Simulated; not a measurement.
# C₂H₃NO: one molecule under many settings, part 2 of 2

Gaussian basis; the settings change from run to run. The steps go on from the part before.

## 9. r2SCAN50/def2-mTZVPP

Options: unrestricted orbitals, atoms shaken by 0.15 Å, the search for lower states set to off.

in.yaml

```yaml
crystal:
  periodic: [false, false, false]
  atoms:
    - {symbol: N, position_ang: [-0.959305, 1.067772, -0.456390]}
    - {symbol: C, position_ang: [0.200051, 0.550117, 0.196979]}
    - {symbol: C, position_ang: [0.603647, -0.699205, 0.025851]}
    - {symbol: O, position_ang: [0.343974, -1.405733, -0.913757]}
    - {symbol: H, position_ang: [-1.126229, 0.495317, -1.196377]}
    - {symbol: H, position_ang: [0.134665, 1.239614, 1.235223]}
    - {symbol: H, position_ang: [1.040710, -1.035468, 0.876264]}
basis:
  gaussian: {orbitals: def2-mTZVPP}
magnetization: {spin_polarized: true, initial_magnetization: 0}
hamiltonian: {xc: {name: r2SCAN50}}
scf: {lower_state_search: off}
output: {forces: true}
```

Command:

```sh
dft run in.yaml --threads 2 --pin off --events-out ev --progress --plain --max-ram 4352MiB
```

The program printed:

```text
Functional definition: r2SCAN50
  name "r2SCAN50"
  cite "Bursch, Neugebauer, Ehlert & Grimme, J. Chem. Phys. 156, 134105 (2022) doi:10.1063/5.0086040"
  cite "Furness, Kaplan, Ning, Perdew & Sun, J. Phys. Chem. Lett. 11, 8208 (2020) doi:10.1021/acs.jpclett.0c02405"
  cite "Furness, Kaplan, Ning, Perdew & Sun, J. Phys. Chem. Lett. 11, 9248 (2020) doi:10.1021/acs.jpclett.0c03077"
  parent r2scan
  parameter a = 0.5
  parameter k0 = 0.174
  parameter k1 = 0.065
  parameter a1 = 4.9479
  exchange = (1 - a)*r2scan_x(k0 = k0, k1 = k1, a1 = a1) + a*exact_x
  correlation = r2scan_c
these checks for a lower state are left out or cut short: stability, starts, cluster_reference, orbital_swaps, neighbouring_geometries, increment
925 factors; integrals over basis functions are off by at most 1.1e-3 eV
mean field evaluation 1: about -5649.9207 eV, gradient 2.9e1 eV
mean field evaluation 2: about -5649.0462 eV, gradient 3.4e1 eV
mean field evaluation 4: about -5653.1769 eV, gradient 1.6e0 eV
mean field evaluation 8: about -5653.2221 eV, gradient 4.3e-2 eV
mean field evaluation 16: about -5653.2222 eV, gradient 9.5e-5 eV
mean field -5653.22216418 eV, -207.7520826419 hartree, gradient 7.3e-6 eV, S^2 0.000000; 0 other end points of the search recorded, 0 dependent functions left out
the calculation of the forces begins
reference -5653.22216870 eV, -207.7520828081 hartree; 15, 15 occupied and 86, 86 virtual orbitals, 925 factors
Total energy: -5653.22216870 eV, -207.7520828081 hartree
Atom 0 at    -0.959305     1.067772    -0.456390 Å, force     6.710539    -0.522915     5.031850 eV/Å
Atom 1 at     0.200051     0.550117     0.196979 Å, force   -10.480860    11.958534     1.011687 eV/Å
Atom 2 at     0.603647    -0.699205     0.025851 Å, force     0.448615    -4.879025    -2.847627 eV/Å
Atom 3 at     0.343974    -1.405733    -0.913757 Å, force     0.425318     0.253122     0.078603 eV/Å
Atom 4 at    -1.126229     0.495317    -1.196377 Å, force    -0.732062    -2.289423    -2.865413 eV/Å
Atom 5 at     0.134665     1.239614     1.235223 Å, force     1.706965    -2.584741    -2.956938 eV/Å
Atom 6 at     1.040710    -1.035468     0.876264 Å, force     1.921486    -1.935551     2.547839 eV/Å
Dipole moment:     0.207408     0.071781     0.381606 e Å
Checks for a lower state left out: stability, starts, cluster_reference, orbital_swaps, neighbouring_geometries, increment
```

It took 2.4 s on 2 threads of Arm Neoverse V2, shared host.

Largest force 15.934 eV/Å, dipole 2.11 D, ⟨S²⟩ 0.000.

## 10. LC-wPBE/def2-TZVPP

This run has charge -1, multiplicity 2, atoms shaken by 0.08 Å, high accuracy.

in.yaml

```yaml
crystal:
  periodic: [false, false, false]
  atoms:
    - {symbol: N, position_ang: [-1.003052, 1.162555, -0.414232]}
    - {symbol: C, position_ang: [-0.120466, 0.586605, 0.498787]}
    - {symbol: C, position_ang: [0.536092, -0.659617, -0.030086]}
    - {symbol: O, position_ang: [0.360617, -1.333230, -0.857600]}
    - {symbol: H, position_ang: [-1.159632, 0.466245, -1.260814]}
    - {symbol: H, position_ang: [0.177353, 1.075578, 1.526959]}
    - {symbol: H, position_ang: [1.163201, -1.159334, 0.915581]}
basis:
  gaussian: {orbitals: def2-TZVPP}
total_charge: -1
magnetization: {spin_polarized: true, initial_magnetization: 1}
hamiltonian: {xc: {name: LC-wPBE}}
accuracy: high
```

Launched as before.

The program printed:

```text
Functional definition: LC-wPBE
  name "LC-wPBE"
  cite "Vydrov & Scuseria, J. Chem. Phys. 125, 234109 (2006) doi:10.1063/1.2409292"
  cite "Heyd & Scuseria, J. Chem. Phys. 120, 7274 (2004) doi:10.1063/1.1668634"
  cite "Ernzerhof & Perdew, J. Chem. Phys. 109, 3313 (1998) doi:10.1063/1.476928"
  cite "Perdew, Burke & Ernzerhof, Phys. Rev. Lett. 77, 3865 (1996) doi:10.1103/PhysRevLett.77.3865"
  parent pbe
  parameter omega = 0.4/bohr
  exchange = pbe_x_sr(omega) + exact_x_lr(omega)
  correlation = pbe_c
2941 factors; integrals over basis functions are off by at most 5.0e-9 eV
533 factors; integrals over basis functions are off by at most 2.1e-9 eV
mean field evaluation 1: about -5653.0611 eV, gradient 2.4e1 eV
mean field evaluation 2: about -5653.0812 eV, gradient 2.6e1 eV
mean field evaluation 4: about -5655.5136 eV, gradient 1.2e0 eV
mean field evaluation 8: about -5655.5325 eV, gradient 2.0e-1 eV
mean field evaluation 16: about -5655.5336 eV, gradient 8.7e-4 eV
mean field evaluation 32: about -5655.5336 eV, gradient 8.8e-8 eV
mean field -5655.53361616 eV, -207.8370269356 hartree, gradient 8.8e-8 eV, S^2 0.762656; 0 other end points of the search recorded, 0 dependent functions left out
reference -5655.53361616 eV, -207.8370269356 hartree; 16, 15 occupied and 150, 151 virtual orbitals, 2941 factors
Total energy: -5655.53361616 eV, -207.8370269356 hartree
```

It took 11 s on 2 threads of Arm Neoverse V2, shared host; peak memory 0.77 GiB.

⟨S²⟩ 0.763.

## 11. The runs in one table

```
               level  charge  multiplicity              geometry  functions  energy (eV)    time
       LC-wPBE/6-31G       0             1               relaxed         42    -5652.478  0.55 s
  LC-wPBE/cc-pVTZ-DK       1             2                shaken        162    -5644.212    17 s
   CAM-B3LYP/pcseg-2       0             1               relaxed        162    -5658.425   1.6 s
 PBE0-DH/def2-mTZVPP       0             1  shaken, point charge        101    -5652.639    11 s
 r2SCAN0/aug-cc-pVTZ       0             1  shaken, point charge        253    -5653.210    16 s
         BLYP/6-31G*       0             1               relaxed         66    -5657.218   0.7 s
       B3LYP/cc-pVTZ       0             1               relaxed        162    -5660.978   1.4 s
r2SCAN50/def2-mTZVPP       0             1                shaken        101    -5653.222   2.4 s
  LC-wPBE/def2-TZVPP      -1             2                shaken        166    -5655.534    11 s
```

## 12. Outcome

The summary covers parts 1 to 2.

```
                                         quantity                     value
                                             runs                         9
                                         quickest     LC-wPBE/6-31G, 0.55 s
                                          slowest  LC-wPBE/cc-pVTZ-DK, 17 s
spread of total energies, same state and geometry                    8.5 eV
                  dipole, same state and geometry            1.81 to 2.31 D
```

**Reading.** LC-wPBE/cc-pVTZ-DK took 31 times as long as LC-wPBE/6-31G. The jobs differ in tasks and options as well as level. The totals spread over 9 eV; they can't be compared across methods or bases. At the PBE0-D4/def2-TZVP geometry and in the same state, runs without warnings or point charges leave forces up to 2.85 eV/Å (LC-wPBE/6-31G), against 15.9 eV/Å where the atoms were moved.
